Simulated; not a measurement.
# MgNaH (singlet): wB97X-V, wB97M-V over a scan of the distance Na1–Mg2, cc-pVTZ

Aim: run MgNaH (singlet) with these functionals over a scan of the distance Na1–Mg2, and hold them against the top wave-function level at the same points.

Method: cc-pVTZ, all electrons in the functionals; program: unnamed code, Gaussian basis.

Plan: wB97X-V, wB97M-V, at 2.354 Å; 2.686 Å; 3.016 Å; 3.245 Å; 3.646 Å; 4.234 Å; 4.878 Å; 5.528 Å; 6.485 Å; 8.257 Å; 10.158 Å.

40 further runs of the same task are left out: 23 for a known fault of the program, 13 that didn't finish, 4 set aside as unsound or not needed. Runs told in other sessions of the task aren't counted.

**1. What is computed**

The geometry derives from a PBE0/def2-TZVP stationary point (not a proven minimum). One bond is set to the value named and the two fragments are kept rigid.

3 atoms, charge 0, spin multiplicity 1.

Atoms are counted from 1 here; the program's logs count them from 0.

Bond lengths: Na1–Mg2 3.016 Å, Mg2–H3 1.747 Å. Angles: Na1–Mg2–H3 180.0°.

No dispersion term is added; wB97X-V, wB97M-V hold VV10 nonlocal correlation.

The geometry shown and the zero of energy belong to the point 3.016 Å. The yardstick, FCI, and other wave-function levels (R restricted, U unrestricted, valence and pair active spaces) come from earlier runs.

**2. wB97X-V, 2.354 Å**

in.yaml

```yaml
crystal:
  periodic: [false, false, false]
  atoms:
    - {symbol: Na, position_ang: [0.000000, 0.000000, 2.151800]}
    - {symbol: Mg, position_ang: [0.000000, 0.000000, -0.202200]}
    - {symbol: H, position_ang: [0.000000, 0.000000, -1.949600]}
basis:
  gaussian: {orbitals: cc-pVTZ}
magnetization: {spin_polarized: true, initial_magnetization: 0}
hamiltonian: {xc: {name: wB97X-V}}
```

Command:

```console
$ dft run in.yaml --threads 1 --pin off --events-out ev --progress --plain --max-ram 2393MiB
```

Log:

```text
Functional definition: wB97X-V
  name "wB97X-V"
  cite "Mardirossian & Head-Gordon, Phys. Chem. Chem. Phys. 16, 9904 (2014) doi:10.1039/C3CP54374A"
  cite "Becke, J. Chem. Phys. 107, 8554 (1997) doi:10.1063/1.475007"
  cite "Vydrov & Van Voorhis, J. Chem. Phys. 133, 244103 (2010) doi:10.1063/1.3521275"
  parameter omega = 0.3/bohr
  parameter cx = 0.167
  parameter cx1 = 0.603
  parameter cx2 = 1.194
  parameter css0 = 0.556
  parameter css1 = -0.257
  parameter cos0 = 1.219
  parameter cos1 = -1.850
  parameter b = 6.0
  parameter c = 0.01
  exchange = spin_sum(e_x_unif_sr(omega)*poly(b97_u_x, 1 - cx, cx1, cx2)) + cx*exact_x_sr(omega) + exact_x_lr(omega)
  correlation = spin_sum(e_c_pw_same_spin*poly(b97_u_same, css0, css1))
      + integral(e_c_pw_opposite_spin*poly(b97_u_opposite, cos0, cos1)) + vv10(b, c)
598 factors; their error is unknown
183 factors; integrals over basis functions are off by at most 9.9e-5 eV
mean field evaluation 1: about -9872.9529 eV, gradient 7.2e0 eV
mean field evaluation 2: about -9873.6356 eV, gradient 1.7e0 eV
mean field evaluation 4: about -9873.6773 eV, gradient 4.9e-1 eV
mean field evaluation 8: about -9873.7529 eV, gradient 1.4e-2 eV
mean field evaluation 16: about -9872.7410 eV, gradient 3.3e0 eV
mean field -9873.75287955 eV, -362.8537256534 hartree, gradient 2.5e-5 eV, S^2 0.000000; 1 other end points of the search recorded, 0 dependent functions left out
reference -9873.75287702 eV, -362.8537255604 hartree; 12, 12 occupied and 70, 70 virtual orbitals, 598 factors
Total energy: -9873.75287702 eV, -362.8537255604 hartree
```

Wall time 20 s (1 thread of Arm Neoverse N1, shared host); peak memory 0.27 GiB.

From the report: ⟨S²⟩ of the determinant 0.000 (pure singlet: 0.00).

**3. wB97X-V, 2.686 Å**

in.yaml

```yaml
crystal:
  periodic: [false, false, false]
  atoms:
    - {symbol: Na, position_ang: [0.000000, 0.000000, 2.373133]}
    - {symbol: Mg, position_ang: [0.000000, 0.000000, -0.312867]}
    - {symbol: H, position_ang: [0.000000, 0.000000, -2.060267]}
basis:
  gaussian: {orbitals: cc-pVTZ}
magnetization: {spin_polarized: true, initial_magnetization: 0}
hamiltonian: {xc: {name: wB97X-V}}
```

Launched as before.

Log (excerpt; [...] marks lines left out):

```text
Functional definition: wB97X-V
  name "wB97X-V"
  cite "Mardirossian & Head-Gordon, Phys. Chem. Chem. Phys. 16, 9904 (2014) doi:10.1039/C3CP54374A"
  cite "Becke, J. Chem. Phys. 107, 8554 (1997) doi:10.1063/1.475007"
  cite "Vydrov & Van Voorhis, J. Chem. Phys. 133, 244103 (2010) doi:10.1063/1.3521275"
[...]
      + integral(e_c_pw_opposite_spin*poly(b97_u_opposite, cos0, cos1)) + vv10(b, c)
598 factors; their error is unknown
183 factors; integrals over basis functions are off by at most 1.3e-4 eV
[...]
mean field -9874.32114179 eV, -362.8746089053 hartree, gradient 7.7e-5 eV, S^2 0.000000; 1 other end points of the search recorded, 0 dependent functions left out
reference -9874.32113919 eV, -362.8746088099 hartree; 12, 12 occupied and 70, 70 virtual orbitals, 598 factors
Total energy: -9874.32113919 eV, -362.8746088099 hartree
```

Run time: 18 s. Hardware: 1 thread of Arm Neoverse N1, shared host; peak memory 0.27 GiB.

From the report: ⟨S²⟩ of the determinant 0.000 (pure singlet: 0.00).

**4. wB97X-V, 3.016 Å**

in.yaml

```yaml
crystal:
  periodic: [false, false, false]
  atoms:
    - {symbol: Na, position_ang: [0.000000, 0.000000, 2.593200]}
    - {symbol: Mg, position_ang: [0.000000, 0.000000, -0.422900]}
    - {symbol: H, position_ang: [0.000000, 0.000000, -2.170300]}
basis:
  gaussian: {orbitals: cc-pVTZ}
hamiltonian: {xc: {name: wB97X-V}}
```

Same command.

Log (excerpt; [...] marks lines left out):

```text
Functional definition: wB97X-V
  name "wB97X-V"
  cite "Mardirossian & Head-Gordon, Phys. Chem. Chem. Phys. 16, 9904 (2014) doi:10.1039/C3CP54374A"
  cite "Becke, J. Chem. Phys. 107, 8554 (1997) doi:10.1063/1.475007"
  cite "Vydrov & Van Voorhis, J. Chem. Phys. 133, 244103 (2010) doi:10.1063/1.3521275"
[...]
      + integral(e_c_pw_opposite_spin*poly(b97_u_opposite, cos0, cos1)) + vv10(b, c)
598 factors; their error is unknown
183 factors; integrals over basis functions are off by at most 1.6e-4 eV
[...]
mean field -9874.44985350 eV, -362.8793389736 hartree, gradient 4.2e-5 eV, S^2 0.000000; 0 other end points of the search recorded, 0 dependent functions left out
reference -9874.44985089 eV, -362.8793388778 hartree; 12, 12 occupied and 70, 70 virtual orbitals, 598 factors
Total energy: -9874.44985089 eV, -362.8793388778 hartree
```

Run time: 11 s. Hardware: 1 thread of Arm Neoverse N1, shared host.

**5. wB97X-V, 3.245 Å**

in.yaml

```yaml
crystal:
  periodic: [false, false, false]
  atoms:
    - {symbol: Na, position_ang: [0.000000, 0.000000, 2.745800]}
    - {symbol: Mg, position_ang: [0.000000, 0.000000, -0.499200]}
    - {symbol: H, position_ang: [0.000000, 0.000000, -2.246600]}
basis:
  gaussian: {orbitals: cc-pVTZ}
hamiltonian: {xc: {name: wB97X-V}}
```

The command is unchanged.

Log (excerpt; [...] marks lines left out):

```text
Functional definition: wB97X-V
  name "wB97X-V"
  cite "Mardirossian & Head-Gordon, Phys. Chem. Chem. Phys. 16, 9904 (2014) doi:10.1039/C3CP54374A"
  cite "Becke, J. Chem. Phys. 107, 8554 (1997) doi:10.1063/1.475007"
  cite "Vydrov & Van Voorhis, J. Chem. Phys. 133, 244103 (2010) doi:10.1063/1.3521275"
[...]
      + integral(e_c_pw_opposite_spin*poly(b97_u_opposite, cos0, cos1)) + vv10(b, c)
598 factors; their error is unknown
183 factors; integrals over basis functions are off by at most 1.7e-4 eV
[...]
mean field -9874.39524860 eV, -362.8773322804 hartree, gradient 5.4e-5 eV, S^2 0.000000; 0 other end points of the search recorded, 0 dependent functions left out
reference -9874.39524600 eV, -362.8773321851 hartree; 12, 12 occupied and 70, 70 virtual orbitals, 598 factors
Total energy: -9874.39524600 eV, -362.8773321851 hartree
```

It took 11 s on 1 thread of Arm Neoverse N1, shared host.

From 3.016 Å: +5.3 kJ/mol.

**6. wB97X-V, 3.646 Å**

in.yaml

```yaml
crystal:
  periodic: [false, false, false]
  atoms:
    - {symbol: Na, position_ang: [0.000000, 0.000000, 3.013133]}
    - {symbol: Mg, position_ang: [0.000000, 0.000000, -0.632867]}
    - {symbol: H, position_ang: [0.000000, 0.000000, -2.380267]}
basis:
  gaussian: {orbitals: cc-pVTZ}
magnetization: {spin_polarized: true, initial_magnetization: 0}
hamiltonian: {xc: {name: wB97X-V}}
```

The command is unchanged.

Log (excerpt; [...] marks lines left out):

```text
Functional definition: wB97X-V
  name "wB97X-V"
  cite "Mardirossian & Head-Gordon, Phys. Chem. Chem. Phys. 16, 9904 (2014) doi:10.1039/C3CP54374A"
  cite "Becke, J. Chem. Phys. 107, 8554 (1997) doi:10.1063/1.475007"
  cite "Vydrov & Van Voorhis, J. Chem. Phys. 133, 244103 (2010) doi:10.1063/1.3521275"
[...]
      + integral(e_c_pw_opposite_spin*poly(b97_u_opposite, cos0, cos1)) + vv10(b, c)
598 factors; their error is unknown
183 factors; integrals over basis functions are off by at most 2.0e-4 eV
[...]
mean field -9874.15562068 eV, -362.8685261170 hartree, gradient 3.2e-6 eV, S^2 0.000000; 1 other end points of the search recorded, 0 dependent functions left out
reference -9874.15561813 eV, -362.8685260233 hartree; 12, 12 occupied and 70, 70 virtual orbitals, 598 factors
Total energy: -9874.15561813 eV, -362.8685260233 hartree
```

It took 30 s on 1 thread of Arm Neoverse N1, shared host; peak memory 0.27 GiB.

From the report: ⟨S²⟩ of the determinant 0.000 (pure singlet: 0.00).

From 3.016 Å: +28.4 kJ/mol.

**7. wB97X-V, 4.234 Å**

in.yaml

```yaml
crystal:
  periodic: [false, false, false]
  atoms:
    - {symbol: Na, position_ang: [0.000000, 0.000000, -3.405133]}
    - {symbol: Mg, position_ang: [0.000000, 0.000000, 0.828867]}
    - {symbol: H, position_ang: [0.000000, 0.000000, 2.576267]}
basis:
  gaussian: {orbitals: cc-pVTZ}
magnetization: {spin_polarized: true, initial_magnetization: 0}
hamiltonian: {xc: {name: wB97X-V}}
```

Same command.

Log (excerpt; [...] marks lines left out):

```text
Functional definition: wB97X-V
  name "wB97X-V"
  cite "Mardirossian & Head-Gordon, Phys. Chem. Chem. Phys. 16, 9904 (2014) doi:10.1039/C3CP54374A"
  cite "Becke, J. Chem. Phys. 107, 8554 (1997) doi:10.1063/1.475007"
  cite "Vydrov & Van Voorhis, J. Chem. Phys. 133, 244103 (2010) doi:10.1063/1.3521275"
[...]
      + integral(e_c_pw_opposite_spin*poly(b97_u_opposite, cos0, cos1)) + vv10(b, c)
598 factors; their error is unknown
183 factors; integrals over basis functions are off by at most 2.4e-4 eV
[...]
mean field -9873.68274755 eV, -362.8511483500 hartree, gradient 6.2e-6 eV, S^2 0.000000; 1 other end points of the search recorded, 0 dependent functions left out
reference -9873.68274507 eV, -362.8511482589 hartree; 12, 12 occupied and 70, 70 virtual orbitals, 598 factors
Total energy: -9873.68274507 eV, -362.8511482589 hartree
```

It took 46 s on 1 thread of Arm Neoverse N1, shared host; peak memory 0.31 GiB.

From the report: ⟨S²⟩ of the determinant 0.000 (pure singlet: 0.00).

From 3.016 Å: +74.0 kJ/mol.

**8. wB97X-V, 4.878 Å**

in.yaml

```yaml
crystal:
  periodic: [false, false, false]
  atoms:
    - {symbol: Na, position_ang: [0.000000, 0.000000, 3.834467]}
    - {symbol: Mg, position_ang: [0.000000, 0.000000, -1.043533]}
    - {symbol: H, position_ang: [0.000000, 0.000000, -2.790933]}
basis:
  gaussian: {orbitals: cc-pVTZ}
magnetization: {spin_polarized: true, initial_magnetization: 0}
hamiltonian: {xc: {name: wB97X-V}}
```

The command is unchanged.

Log (excerpt; [...] marks lines left out):

```text
Functional definition: wB97X-V
  name "wB97X-V"
  cite "Mardirossian & Head-Gordon, Phys. Chem. Chem. Phys. 16, 9904 (2014) doi:10.1039/C3CP54374A"
  cite "Becke, J. Chem. Phys. 107, 8554 (1997) doi:10.1063/1.475007"
  cite "Vydrov & Van Voorhis, J. Chem. Phys. 133, 244103 (2010) doi:10.1063/1.3521275"
[...]
      + integral(e_c_pw_opposite_spin*poly(b97_u_opposite, cos0, cos1)) + vv10(b, c)
598 factors; their error is unknown
183 factors; integrals over basis functions are off by at most 2.5e-4 eV
[...]
mean field -9873.35017561 eV, -362.8389265567 hartree, gradient 2.2e-5 eV, S^2 0.717895; 4 other end points of the search recorded, 0 dependent functions left out
reference -9873.35017576 eV, -362.8389265619 hartree; 12, 12 occupied and 70, 70 virtual orbitals, 598 factors
Total energy: -9873.35017576 eV, -362.8389265619 hartree
```

It took 49 s on 1 thread of Arm Neoverse N1, shared host; peak memory 0.28 GiB.

From the report: ⟨S²⟩ of the determinant 0.718 (pure singlet: 0.00). The determinant of wB97X-V (⟨S²⟩ 0.72) is far from a pure spin state, so its energy mixes those of several spin states; that is harmless only where they are near-degenerate.

From 3.016 Å: +106.1 kJ/mol.

**9. wB97X-V, 5.528 Å**

in.yaml

```yaml
crystal:
  periodic: [false, false, false]
  atoms:
    - {symbol: Na, position_ang: [0.000000, 0.000000, 4.267800]}
    - {symbol: Mg, position_ang: [0.000000, 0.000000, -1.260200]}
    - {symbol: H, position_ang: [0.000000, 0.000000, -3.007600]}
basis:
  gaussian: {orbitals: cc-pVTZ}
magnetization: {spin_polarized: true, initial_magnetization: 0}
hamiltonian: {xc: {name: wB97X-V}}
```

The command is unchanged.

Log (excerpt; [...] marks lines left out):

```text
Functional definition: wB97X-V
  name "wB97X-V"
  cite "Mardirossian & Head-Gordon, Phys. Chem. Chem. Phys. 16, 9904 (2014) doi:10.1039/C3CP54374A"
  cite "Becke, J. Chem. Phys. 107, 8554 (1997) doi:10.1063/1.475007"
  cite "Vydrov & Van Voorhis, J. Chem. Phys. 133, 244103 (2010) doi:10.1063/1.3521275"
[...]
      + integral(e_c_pw_opposite_spin*poly(b97_u_opposite, cos0, cos1)) + vv10(b, c)
598 factors; their error is unknown
183 factors; integrals over basis functions are off by at most 2.4e-4 eV
[...]
mean field -9873.21668817 eV, -362.8340209835 hartree, gradient 1.2e-5 eV, S^2 0.913014; 2 other end points of the search recorded, 0 dependent functions left out
reference -9873.21668868 eV, -362.8340210024 hartree; 12, 12 occupied and 70, 70 virtual orbitals, 598 factors
Total energy: -9873.21668868 eV, -362.8340210024 hartree
```

Run time: 36 s. Hardware: 1 thread of Arm Neoverse N1, shared host; peak memory 0.27 GiB.

From the report: ⟨S²⟩ of the determinant 0.913 (pure singlet: 0.00). The determinant of wB97X-V (⟨S²⟩ 0.91) is far from a pure spin state, so its energy mixes those of several spin states; that is harmless only where they are near-degenerate.

From 3.016 Å: +119.0 kJ/mol.

**10. wB97X-V, 6.485 Å**

in.yaml

```yaml
crystal:
  periodic: [false, false, false]
  atoms:
    - {symbol: Na, position_ang: [0.000000, 0.000000, 4.905800]}
    - {symbol: Mg, position_ang: [0.000000, 0.000000, -1.579200]}
    - {symbol: H, position_ang: [0.000000, 0.000000, -3.326600]}
basis:
  gaussian: {orbitals: cc-pVTZ}
magnetization: {spin_polarized: true, initial_magnetization: 0}
hamiltonian: {xc: {name: wB97X-V}}
```

The command is unchanged.

Log (excerpt; [...] marks lines left out):

```text
Functional definition: wB97X-V
  name "wB97X-V"
  cite "Mardirossian & Head-Gordon, Phys. Chem. Chem. Phys. 16, 9904 (2014) doi:10.1039/C3CP54374A"
  cite "Becke, J. Chem. Phys. 107, 8554 (1997) doi:10.1063/1.475007"
  cite "Vydrov & Van Voorhis, J. Chem. Phys. 133, 244103 (2010) doi:10.1063/1.3521275"
[...]
      + integral(e_c_pw_opposite_spin*poly(b97_u_opposite, cos0, cos1)) + vv10(b, c)
598 factors; their error is unknown
183 factors; integrals over basis functions are off by at most 2.1e-4 eV
[...]
mean field -9873.15915316 eV, -362.8319066109 hartree, gradient 2.1e-5 eV, S^2 0.991284; 2 other end points of the search recorded, 0 dependent functions left out
reference -9873.15915410 eV, -362.8319066457 hartree; 12, 12 occupied and 70, 70 virtual orbitals, 598 factors
Total energy: -9873.15915410 eV, -362.8319066457 hartree
```

Wall time 41 s (1 thread of Arm Neoverse N1, shared host); peak memory 0.28 GiB.

From the report: ⟨S²⟩ of the determinant 0.991 (pure singlet: 0.00). The determinant of wB97X-V (⟨S²⟩ 0.99) is far from a pure spin state, so its energy mixes those of several spin states; that is harmless only where they are near-degenerate.

From 3.016 Å: +124.5 kJ/mol.

**11. wB97X-V, 8.257 Å**

in.yaml

```yaml
crystal:
  periodic: [false, false, false]
  atoms:
    - {symbol: Na, position_ang: [0.000000, 0.000000, 6.087133]}
    - {symbol: Mg, position_ang: [0.000000, 0.000000, -2.169867]}
    - {symbol: H, position_ang: [0.000000, 0.000000, -3.917267]}
basis:
  gaussian: {orbitals: cc-pVTZ}
magnetization: {spin_polarized: true, initial_magnetization: 0}
hamiltonian: {xc: {name: wB97X-V}}
```

Same command.

Log (excerpt; [...] marks lines left out):

```text
Functional definition: wB97X-V
  name "wB97X-V"
  cite "Mardirossian & Head-Gordon, Phys. Chem. Chem. Phys. 16, 9904 (2014) doi:10.1039/C3CP54374A"
  cite "Becke, J. Chem. Phys. 107, 8554 (1997) doi:10.1063/1.475007"
  cite "Vydrov & Van Voorhis, J. Chem. Phys. 133, 244103 (2010) doi:10.1063/1.3521275"
[...]
      + integral(e_c_pw_opposite_spin*poly(b97_u_opposite, cos0, cos1)) + vv10(b, c)
598 factors; their error is unknown
183 factors; integrals over basis functions are off by at most 2.8e-4 eV
[...]
mean field -9873.14873857 eV, -362.8315238820 hartree, gradient 1.7e-5 eV, S^2 1.005070; 1 other end points of the search recorded, 0 dependent functions left out
reference -9873.14874025 eV, -362.8315239436 hartree; 12, 12 occupied and 70, 70 virtual orbitals, 598 factors
Total energy: -9873.14874025 eV, -362.8315239436 hartree
```

Wall time 33 s (1 thread of Arm Neoverse N1, shared host); peak memory 0.26 GiB.

From the report: ⟨S²⟩ of the determinant 1.005 (pure singlet: 0.00). The determinant of wB97X-V (⟨S²⟩ 1.01) is far from a pure spin state, so its energy mixes those of several spin states; that is harmless only where they are near-degenerate.

From 3.016 Å: +125.5 kJ/mol.

**12. wB97X-V, 10.158 Å**

in.yaml

```yaml
crystal:
  periodic: [false, false, false]
  atoms:
    - {symbol: Na, position_ang: [0.000000, 0.000000, 7.354467]}
    - {symbol: Mg, position_ang: [0.000000, 0.000000, -2.803533]}
    - {symbol: H, position_ang: [0.000000, 0.000000, -4.550933]}
basis:
  gaussian: {orbitals: cc-pVTZ}
magnetization: {spin_polarized: true, initial_magnetization: 0}
hamiltonian: {xc: {name: wB97X-V}}
```

The command is unchanged.

Log (excerpt; [...] marks lines left out):

```text
Functional definition: wB97X-V
  name "wB97X-V"
  cite "Mardirossian & Head-Gordon, Phys. Chem. Chem. Phys. 16, 9904 (2014) doi:10.1039/C3CP54374A"
  cite "Becke, J. Chem. Phys. 107, 8554 (1997) doi:10.1063/1.475007"
  cite "Vydrov & Van Voorhis, J. Chem. Phys. 133, 244103 (2010) doi:10.1063/1.3521275"
[...]
      + integral(e_c_pw_opposite_spin*poly(b97_u_opposite, cos0, cos1)) + vv10(b, c)
598 factors; their error is unknown
183 factors; integrals over basis functions are off by at most 2.9e-4 eV
[...]
mean field -9873.14805923 eV, -362.8314989165 hartree, gradient 1.7e-5 eV, S^2 1.005415; 1 other end points of the search recorded, 0 dependent functions left out
reference -9873.14806111 eV, -362.8314989858 hartree; 12, 12 occupied and 70, 70 virtual orbitals, 598 factors
Total energy: -9873.14806111 eV, -362.8314989858 hartree
```

It took 25 s on 1 thread of Arm Neoverse N1, shared host; peak memory 0.26 GiB.

From the report: ⟨S²⟩ of the determinant 1.005 (pure singlet: 0.00). The determinant of wB97X-V (⟨S²⟩ 1.01) is far from a pure spin state, so its energy mixes those of several spin states; that is harmless only where they are near-degenerate.

From 3.016 Å: +125.6 kJ/mol.

**13. wB97M-V, 2.354 Å**

in.yaml

```yaml
crystal:
  periodic: [false, false, false]
  atoms:
    - {symbol: Na, position_ang: [0.000000, 0.000000, 2.151800]}
    - {symbol: Mg, position_ang: [0.000000, 0.000000, -0.202200]}
    - {symbol: H, position_ang: [0.000000, 0.000000, -1.949600]}
basis:
  gaussian: {orbitals: cc-pVTZ}
magnetization: {spin_polarized: true, initial_magnetization: 0}
hamiltonian: {xc: {name: wB97M-V}}
output: {orbitals: {seedname: orbitals}}
```

The command is unchanged.

Log (excerpt; [...] marks lines left out):

```text
Functional definition: wB97M-V
  name "wB97M-V"
  cite "Mardirossian & Head-Gordon, J. Chem. Phys. 144, 214110 (2016) doi:10.1063/1.4952647"
  cite "Becke, J. Chem. Phys. 107, 8554 (1997) doi:10.1063/1.475007"
  cite "Vydrov & Van Voorhis, J. Chem. Phys. 133, 244103 (2010) doi:10.1063/1.3521275"
  # Of w^i u^j: cxij and so on, Table III.
[...]
  gx(w, u) = 1 - cx + cx01*u + cx10*w
  gss(w, u) = css00 + css04*u^4 + css10*w + css20*w^2 + css43*w^4*u^3
  gos(w, u) = cos00 + cos10*w + (cos20 + cos21*u)*w^2 + (cos60 + cos61*u)*w^6
[...]
      + integral(e_c_pw_mod_opposite_spin*gos(b97_w_opposite, b97_u_opposite)) + vv10(b, c)
598 factors; their error is unknown
183 factors; integrals over basis functions are off by at most 9.9e-5 eV
[...]
mean field -9874.93145342 eV, -362.8970374443 hartree, gradient 4.3e-5 eV, S^2 0.000000; 0 other end points of the search recorded, 0 dependent functions left out
reference -9874.93151351 eV, -362.8970396526 hartree; 12, 12 occupied and 70, 70 virtual orbitals, 598 factors
Total energy: -9874.93151351 eV, -362.8970396526 hartree
```

Wall time 22 s (1 thread of Arm Neoverse N1, shared host); peak memory 0.31 GiB.

From the report: ⟨S²⟩ of the determinant 0.000 (pure singlet: 0.00).

**14. wB97M-V, 2.686 Å**

in.yaml

```yaml
crystal:
  periodic: [false, false, false]
  atoms:
    - {symbol: Na, position_ang: [0.000000, 0.000000, 2.373133]}
    - {symbol: Mg, position_ang: [0.000000, 0.000000, -0.312867]}
    - {symbol: H, position_ang: [0.000000, 0.000000, -2.060267]}
basis:
  gaussian: {orbitals: cc-pVTZ}
magnetization: {spin_polarized: true, initial_magnetization: 0}
hamiltonian: {xc: {name: wB97M-V}}
output: {orbitals: {seedname: orbitals}}
```

Launched as before.

Log (excerpt; [...] marks lines left out):

```text
Functional definition: wB97M-V
  name "wB97M-V"
  cite "Mardirossian & Head-Gordon, J. Chem. Phys. 144, 214110 (2016) doi:10.1063/1.4952647"
  cite "Becke, J. Chem. Phys. 107, 8554 (1997) doi:10.1063/1.475007"
  cite "Vydrov & Van Voorhis, J. Chem. Phys. 133, 244103 (2010) doi:10.1063/1.3521275"
  # Of w^i u^j: cxij and so on, Table III.
[...]
  gx(w, u) = 1 - cx + cx01*u + cx10*w
  gss(w, u) = css00 + css04*u^4 + css10*w + css20*w^2 + css43*w^4*u^3
  gos(w, u) = cos00 + cos10*w + (cos20 + cos21*u)*w^2 + (cos60 + cos61*u)*w^6
[...]
      + integral(e_c_pw_mod_opposite_spin*gos(b97_w_opposite, b97_u_opposite)) + vv10(b, c)
598 factors; their error is unknown
183 factors; integrals over basis functions are off by at most 1.3e-4 eV
[...]
mean field -9875.41710838 eV, -362.9148849347 hartree, gradient 3.8e-5 eV, S^2 0.000000; 0 other end points of the search recorded, 0 dependent functions left out
reference -9875.41716890 eV, -362.9148871588 hartree; 12, 12 occupied and 70, 70 virtual orbitals, 598 factors
Total energy: -9875.41716890 eV, -362.9148871588 hartree
```

Run time: 21 s. Hardware: 1 thread of Arm Neoverse N1, shared host; peak memory 0.31 GiB.

From the report: ⟨S²⟩ of the determinant 0.000 (pure singlet: 0.00).

[end of part 1 of 2]
